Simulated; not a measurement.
InSb:
```xyz
2
Lattice="0.0000 3.3175 3.3175 3.3175 0.0000 3.3175 3.3175 3.3175 0.0000" Properties=species:S:1:pos:R:3 pbc="T T T"
Sb     4.9763     4.9763     4.9763
In     0.0000     0.0000     0.0000
```

Relaxed with PBE. Special points in fractions of this cell's reciprocal vectors: Γ (0.000, 0.000, 0.000); X (0.500, 0.000, 0.500); U (0.625, 0.250, 0.625); K (0.375, 0.375, 0.750); L (0.500, 0.500, 0.500); W (0.500, 0.250, 0.750).

### Question
List the band energies nearest the Fermi level at these points for DFT-PBE with PAW potentials.

### Answer
In eV from the Fermi level; about four levels below and three above (degenerate sets whole), none deeper than 8.9 eV; points with the same levels are listed once.

| k | below | above |
|---|---|---|
| Γ | -0.61 -0.02 -0.02 -0.02 | 2.96 2.96 2.96 |
| X | -8.59 -5.63 -2.05 -2.05 | 1.35 1.46 7.74 7.74 |
| U | -8.63 -5.51 -2.82 -1.73 | 1.64 3.58 6.01 |
| L | -5.31 -0.92 -0.92 | 0.41 3.79 3.79 |
| W | -8.56 -5.53 -2.59 -2.45 | 3.24 3.97 4.07 |

Space group F-43m (zinc blende). The PBE relaxation kept the symmetry of its start; phonons on a q-mesh show no instability. The measured gap is 0.26 eV (E0, Γ; static lattice; as given in arXiv:2302.06325), which this level misses. The Fermi level of a semimetal is unsure by some 0.05 eV on such meshes. Scalar-relativistic: spin–orbit coupling is off unless named, which matters more the heavier the elements.

Potentials: the later of the program's two PAW sets.
